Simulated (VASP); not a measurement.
# Bulk modulus of hcp metals: measurement against r2SCAN

Computed values from VASP (plane waves, PAW); cells keep the symmetry of their structure type. Static lattice, from a third-order Birch-Murnaghan fit over five volumes at each level.

Here x stands for r2SCAN B0 and y for measured B0.

| solid | r2SCAN B0 (GPa) | measured B0 (GPa) | cut-off (eV) | basis of the measured value |
|---|---|---|---|---|
| Tl | 32.0 | ? | 520 | 0 K, zero-point corrected |
| Mg | 40.8 | 38.6 | 520 | 0 K, zero-point corrected |
| Hf | 113.8 | 109.7 | 520 | 0 K, zero-point corrected |
| Ti | 117.5 | 108.3 | 520 | 0 K, zero-point corrected |
| Tc | 322.0 | 303.1 | 520 | 0 K, zero-point corrected |
| Ru | 338.1 | 317.7 | 520 | 0 K, zero-point corrected |
| Re | 397.1 | 368.8 | 520 | 0 K, zero-point corrected |
| Os | 435.0 | 424.6 | 520 | 0 K, zero-point corrected |

Q: Using a straight line, estimate the missing y at x = 32.0 from the other rows, showing the fit.

A: With u = x - 252, the rows have u = -211.20, -138.20, -134.50, 70.00, 86.10, 145.10, 183.00. Means: u 0.042857, y 238.69. About the means, the sum of products is 141830 and the sum of squares of u is 148650; the slope is their ratio. Least squares gives y = 238.64 + 0.95415·u. Residuals (row less fit): 1.48, 2.92, -2.01, -2.33, -3.09, -8.29, 11.35; standard error 6.74 (degrees of freedom: 5). The slope is 0.954 with a standard error of 0.017. Before the fit, r2SCAN less measured has mean 13.36, mean absolute 13.36 and median absolute 10.40 GPa over these 7 rows. At the withheld row, u = -220.00, so y = 238.64 + 0.95415 × (-220.00) = 28.73 GPa. The measured value is 37.4 GPa, 8.67 GPa above the prediction (2.2 % of the range of y in the table). The row lies outside the fitted rows, so this is an extrapolation. From the scatter of the fitted rows alone, a prediction at this place has a standard error of 8.17 GPa, so the miss is 1.1 times that.

Plain r2SCAN misses this row by -5.4 GPa. The rows are a random draw of 8 from the 8 solids that have both values on this basis (zero-point corrected by the source), of 11 computed in this series. Not drawn: V to Ni and open 4f shells, rows kept for tests, unfit runs, cells that left their space group, values derived or compiled from fits, values whose temperature is given only as extrapolated, encyclopaedia, home-page and unnamed sources, sources from 2025 on. Measured values as quoted by these papers, many of them computational: Tl K. Lejaeghere et al., Critical reviews in solid state and materials sciences/CRC critical reviews in solid state and materials sciences (2013), arXiv:1204.2733; Mg K. Lejaeghere et al., Critical reviews in solid state and materials sciences/CRC critical reviews in solid state and materials sciences (2013), arXiv:1204.2733; Hf Vázquez-Parga, Fernández-Martínez, Viñes, J. Chem. Theory Comput. (2023), doi:10.1021/acs.jctc.3c00612, Supporting …; Ti Vázquez-Parga, Fernández-Martínez, Viñes, J. Chem. Theory Comput. (2023), doi:10.1021/acs.jctc.3c00612, Supporting …; Tc Vázquez-Parga, Fernández-Martínez, Viñes, J. Chem. Theory Comput. (2023), doi:10.1021/acs.jctc.3c00612, Supporting …; Ru Vázquez-Parga, Fernández-Martínez, Viñes, J. Chem. Theory Comput. (2023), doi:10.1021/acs.jctc.3c00612, Supporting …; Re Vázquez-Parga, Fernández-Martínez, Viñes, J. Chem. Theory Comput. (2023), doi:10.1021/acs.jctc.3c00612, Supporting …; Os Vázquez-Parga, Fernández-Martínez, Viñes, J. Chem. Theory Comput. (2023), doi:10.1021/acs.jctc.3c00612, Supporting ….
